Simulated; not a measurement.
Diatomic NO, multiplicity 2 (the spin of the measured ground state).

Constants: fifth-degree fit in 1/R to seven points, most abundant isotopes. In def2 and cc sets the state is the lowest found near the PBE0 minimum, followed along R.

Frozen-core correlation.

Run with an electronic-structure code (Gaussian basis) for Hartree–Fock, density functionals and correlated methods. Each number belongs to the level named beside it.

Quantity: r_e, from seven points a level.

Costs are ratios of core time to PBE/def2-TZVPP (roughly 5 s), for whole runs (searches for the state included, and forces where a run took them) on one shared machine, so rough; each error counts from the measured 1.1508 Å [Irikura, J. Phys. Chem. Ref. Data 36, 389 (2007)].

```json
[
 {"level": "SVWN5/def2-TZVPP", "basis functions": "62", "cost": "×0.9"},
 {"level": "PBE/def2-TZVPP", "basis functions": "62", "cost": "×1"},
 {"level": "B3LYP/def2-TZVPP", "basis functions": "62", "cost": "×1"},
 {"level": "PBE0/def2-TZVPP", "basis functions": "62", "cost": "×1"},
 {"level": "BHLYP/def2-TZVPP", "basis functions": "62", "cost": "×1"},
 {"level": "CAM-B3LYP/def2-TZVPP", "basis functions": "62", "cost": "×1"},
 {"level": "B2PLYP/def2-TZVPP", "basis functions": "62", "cost": "×2"},
 {"level": "r2SCAN/def2-TZVPP", "basis functions": "62", "cost": "×2"},
 {"level": "B97M-V/def2-TZVPP", "basis functions": "62", "cost": "×2"},
 {"level": "wB97M-V/def2-TZVPP", "basis functions": "62", "cost": "×2"},
 {"level": "wB97X-V/def2-TZVPP", "basis functions": "62", "cost": "×2"}
]
```

Each error (Å): SVWN5/def2-TZVPP -0.004; PBE/def2-TZVPP 0.007; B3LYP/def2-TZVPP -0.006; PBE0/def2-TZVPP -0.011; BHLYP/def2-TZVPP -0.023; CAM-B3LYP/def2-TZVPP -0.012; B2PLYP/def2-TZVPP 0.002; r2SCAN/def2-TZVPP -0.003; B97M-V/def2-TZVPP -0.008; wB97M-V/def2-TZVPP -0.009; wB97X-V/def2-TZVPP -0.008.

The program is an electronic-structure code.
